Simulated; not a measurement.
**CH₄ (triplet): one geometry, many settings at distance H1–H2 along a hydrogen transfer = 1.115 Å**

Aim: run CH₄ (triplet) at one geometry under a spread of methods and options, and see what each costs and gives.

Program: an electronic-structure code, Gaussian basis. Level of theory: the settings change from run to run. These are calculated values, not measurements.

5 further runs of the same task are left out: 4 that didn't finish, 1 set aside as unsound or not needed.

## 1. What is computed

The geometry derives from fragments relaxed apart (PBE0/def2-TZVP) and kept rigid, so it is no stationary point. A hydrogen atom is moved between rigid fragments.

5 atoms, charge 0, spin multiplicity 3.

Atoms are counted from 1 here; the program's logs count them from 0.

Bond lengths: H2–C3 1.238 Å, C3–H4 1.079 Å, C3–H5 1.079 Å. Angles: H2–C3–H4 112.6°, H2–C3–H5 112.6°, H4–C3–H5 134.8°.

## 2. HF/6-31G

Contents of in.yaml:

```yaml
crystal:
  periodic: [false, false, false]
  atoms:
    - {symbol: H, position_ang: [-2.179461, 0.000000, 0.000000]}
    - {symbol: H, position_ang: [-1.064461, 0.000000, 0.000000]}
    - {symbol: C, position_ang: [0.173539, 0.000000, 0.000000]}
    - {symbol: H, position_ang: [0.588007, 0.000000, 0.996161]}
    - {symbol: H, position_ang: [0.588007, 0.000000, -0.996161]}
basis:
  gaussian: {orbitals: 6-31G}
magnetization: {spin_polarized: false, initial_magnetization: 2}
hamiltonian: {xc: hf}
output: {orbitals: {seedname: orbitals}}
```

Run with:

```
$ dft run in.yaml --threads 1 --pin off --events-out ev --progress --plain --max-ram 2393MiB
```

Log:

```text
Functional definition: HF
  name "HF"
  cite "Fock, Z. Phys. 61, 126 (1930) doi:10.1007/BF01340294"
  parent pbe
  exchange = exact_x
  correlation = 0
255 factors; integrals over basis functions are off by at most 5.1e-4 eV
mean field evaluation 1: about -1087.8523 eV, gradient 1.0e1 eV
mean field evaluation 2: about -1087.8507 eV, gradient 1.0e1 eV
mean field evaluation 4: about -1088.4664 eV, gradient 1.6e0 eV
mean field evaluation 8: about -1088.5055 eV, gradient 2.0e-2 eV
mean field -1088.50551484 eV, -40.0018398550 hartree, gradient 2.0e-5 eV, S^2 2.000000; 0 other end points of the search recorded, 0 dependent functions left out
reference -1088.50551484 eV, -40.0018398550 hartree; 6, 4 occupied and 11, 13 virtual orbitals, 255 factors
Total energy: -1088.50551484 eV, -40.0018398550 hartree
```

Wall time 0.09 s (1 thread of Intel Xeon Platinum 8488C, shared host).

## 3. NEVPT2(6,4)/6-31G

in.yaml: that of step 2 with these lines changed.

```diff
@@ -11,3 +11,2 @@
 magnetization: {spin_polarized: false, initial_magnetization: 2}
-hamiltonian: {xc: hf}
-output: {orbitals: {seedname: orbitals}}
+correlation: {method: sc_nevpt2, electrons: all, active_space: {window: {electrons: 6, orbitals: 4}, states: [{multiplicity: 3, weights: [0.5, 1]}]}}
```

Launched as before.

Log:

```text
Functional definition: HF
  name "HF"
  cite "Fock, Z. Phys. 61, 126 (1930) doi:10.1007/BF01340294"
  parent pbe
  exchange = exact_x
  correlation = 0
385 factors; integrals over basis functions are off by at most 2.1e-7 eV
mean field evaluation 1: about -1087.8523 eV, gradient 1.0e1 eV
mean field evaluation 2: about -1087.8507 eV, gradient 1.0e1 eV
mean field evaluation 4: about -1088.4664 eV, gradient 1.6e0 eV
mean field evaluation 8: about -1088.5055 eV, gradient 2.0e-2 eV
mean field -1088.50553004 eV, -40.0018404134 hartree, gradient 1.7e-6 eV, S^2 2.000000; 0 other end points of the search recorded, 0 dependent functions left out
reference -1088.50553004 eV, -40.0018404134 hartree; 6, 4 occupied and 11, 13 virtual orbitals, 385 factors
state -1088.28999899 eV, -39.9939197936 hartree
state -1080.93513178 eV, -39.7236334089 hartree
state -1088.28999899 eV, -39.9939197936 hartree; corrected -1090.69632233 eV, -40.0823505450 hartree
state -1080.93513178 eV, -39.7236334089 hartree; corrected -1083.05278245 eV, -39.8014556355 hartree
Total energy: -1085.60062907 eV, -39.8950872720 hartree
```

It took 0.15 s on 1 thread of Intel Xeon Platinum 8488C, shared host.


## 4. CCSDT/6-31G

in.yaml: that of step 3 with these lines changed.

```diff
@@ -11,2 +11,5 @@
 magnetization: {spin_polarized: false, initial_magnetization: 2}
-correlation: {method: sc_nevpt2, electrons: all, active_space: {window: {electrons: 6, orbitals: 4}, states: [{multiplicity: 3, weights: [0.5, 1]}]}}
+hamiltonian: {xc: {name: B3LYP}}
+correlation: {method: ccsdt, electrons: all, diis_vectors: 4}
+accuracy: high
+scf: {lower_state_search: full}
```

Launched as before.

Log, shortened:

```text
Functional definition: B3LYP
  name "B3LYP"
  cite "Stephens, Devlin, Chabalowski & Frisch, J. Phys. Chem. 98, 11623 (1994) doi:10.1021/j100096a001"
  cite "Becke, Phys. Rev. A 38, 3098 (1988) doi:10.1103/PhysRevA.38.3098"
  cite "Lee, Yang & Parr, Phys. Rev. B 37, 785 (1988) doi:10.1103/PhysRevB.37.785"
  cite "Vosko, Wilk & Nusair, Can. J. Phys. 58, 1200 (1980) doi:10.1139/p80-159"
[...]
401 factors; integrals over basis functions are off by at most 4.7e-9 eV
[...]
mean field -1097.00168710 eV, -40.3140684266 hartree, gradient 4.2e-8 eV, S^2 2.000000; 4 other end points of the search recorded, 0 dependent functions left out
[...]
reference -1088.37915819 eV, -39.9971963335 hartree; 6, 4 occupied and 11, 13 virtual orbitals, 401 factors
second order -2.34550051 eV of doubles, -0.25772877 eV of singles
cycle   1  -2.97638468 eV  change   -3.7e-1 eV  update   4.8e-2
[...]
cycle  22  -3.21031884 eV  change   1.8e-10 eV  update  7.7e-10
Total energy: -1091.58947702 eV, -40.1151733747 hartree
```

It took 3 s on 1 thread of Intel Xeon Platinum 8488C, shared host.

From the report: correlation -3.2103 eV; T1 0.024; largest double amplitude 0.07. The orbitals are Kohn-Sham ones, so correlation energy and T1 don't compare with those on Hartree-Fock orbitals.

## 5. CCSDT(Q) on UHF/def2-SVP

in.yaml: that of step 4 with these lines changed.

```diff
@@ -9,7 +9,4 @@
 basis:
-  gaussian: {orbitals: 6-31G}
-magnetization: {spin_polarized: false, initial_magnetization: 2}
-hamiltonian: {xc: {name: B3LYP}}
-correlation: {method: ccsdt, electrons: all, diis_vectors: 4}
-accuracy: high
-scf: {lower_state_search: full}
+  gaussian: {orbitals: def2-SVP}
+magnetization: {spin_polarized: true, initial_magnetization: 2}
+correlation: {method: ccsdt_q, electrons: outside_noble_gas, diis_vectors: 2}
```

Same command.

Log, shortened:

```text
Functional definition: HF
  name "HF"
  cite "Fock, Z. Phys. 61, 126 (1930) doi:10.1007/BF01340294"
  parent pbe
[...]
599 factors; integrals over basis functions are off by at most 2.3e-7 eV
[...]
mean field -1088.48482377 eV, -40.0010794721 hartree, gradient 2.9e-6 eV, S^2 2.042080; 0 other end points of the search recorded, 0 dependent functions left out
1 core orbitals not correlated: weight in the atoms' cores, before any rotation towards them, 1.000 or more for the frozen orbitals, at most 0.000 for the correlated occupied ones
reference -1088.48482377 eV, -40.0010794721 hartree; 5, 3 occupied and 28, 30 virtual orbitals, 599 factors
second order -3.57417206 eV of doubles, -0.00000000 eV of singles
cycle   1  -4.06099010 eV  change   -4.9e-1 eV  update   5.1e-2
[...]
cycle  20  -4.37254135 eV  change   -2.7e-7 eV  update   2.4e-7
perturbative correction -0.00335295 eV, -0.0001232186 hartree
Total energy: -1092.86071807 eV, -40.1618906214 hartree
```

Run time: 4.8 s. Hardware: 1 thread of Intel Xeon Platinum 8488C, shared host.

From the report: ⟨S²⟩ of the determinant 2.042 (pure triplet: 2.00); correlation -4.3759 eV; T1 0.014; largest double amplitude 0.05.

## 6. All runs side by side

Where basis and cores are those of an earlier FCI/6-31G run (-1091.5620 eV), and the state is the same kind, the miss against it is given.

```csv
level,correlated,functions,energy (eV),from FCI (meV),time
HF/6-31G,,17,-1088.5055,3056.5,0.09 s
"NEVPT2(6,4)/6-31G (mean of several states)",all,17,-1085.6006,,0.15 s
CCSDT/6-31G (on B3LYP orbitals),all,17,-1091.5895,,3 s
CCSDT(Q) on UHF/def2-SVP,outside noble gas,34,-1092.8607,,4.8 s
```

## 7. Outcome

| quantity | value |
| --- | --- |
| runs | 4 |
| quickest | HF/6-31G, 0.09 s |
| slowest | CCSDT(Q) on UHF/def2-SVP, 4.8 s |

In words: Total energies in different bases, with other cores or another treatment of relativity can't be set against each other. CCSDT(Q) on UHF/def2-SVP took 53 times as long as HF/6-31G; the jobs differ in more than the method. Hartree-Fock, CASSCF and CASCI lack dynamic correlation by design.
